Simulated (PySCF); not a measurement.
# `Cl/C=C/Cl`: ΔSCF against reference XPS values

The experiment to reproduce (core binding energies): C 1s of C2/C3 292.34 eV [1]. Sources and the comparison follow the method.

Compound: C2H2Cl2.
Numbering: `[Cl:1]/[CH:2]=[CH:3]/[Cl:4]`

Cartesian coordinates in Å at the PBE0-D3(BJ)/def2-SVP level; atoms count from 1:
```
atom  x, y, z in Å
Cl1    2.119    0.347   -0.001
C2     0.556   -0.368    0.001
C3    -0.556    0.368   -0.001
Cl4   -2.119   -0.347    0.001
H5     0.546   -1.460    0.005
H6    -0.546    1.460   -0.005
```

Theory: delta-SCF UKS SCAN, pcX-2 on the ionised atom, pcseg-1 elsewhere, spin-free X2C in PySCF. These are vertical core ionisation energies against the vacuum level, from separate self-consistent calculations with and without the core hole.

```
 atom          environment  level  this calculation (eV)  reference (eV)  difference (eV)  source
C2/C3  vinylic C–Cl carbon   C 1s                 292.37          292.34            +0.03     [1]
```

[1] measured, gas; Wang, Chong, Molecules 2025, 30, 2887 (The role of exchange energy in modeling core-electron binding energies of strongly polar bonds) Note: vertical.

**Question.** How well does this level of theory reproduce the measurements here?

**Answer.** The one measured value differs by +0.03 eV, too little evidence for a typical error. The calculation is vertical and has no vibrational structure, and measured positions depend on the energy calibration.

**Question.** What does the calculation give for the levels without a reference value here?

**Answer.** Cl1/Cl4 Cl 1s 2829.41 eV; Cl1/Cl4 Cl 2p3/2 206.80 eV.

Atoms equivalent by their bonding share one computed value, that of the first of them. 2p3/2 and 2p1/2 are the ΔSCF energy of one spin-free 2p hole plus the eigenvalues of a spin–orbit and ligand-field matrix of the shell. 2p1/2 minus 2p3/2 (ligand field included): Cl 1.65 eV. Geometry: PBE0-D3(BJ)/def2-SVP; no solvent, vibrations or thermal averaging.

Run time: the PySCF run behind this (6 atoms in its input) took 14 s of wall time on one thread (processor not recorded).
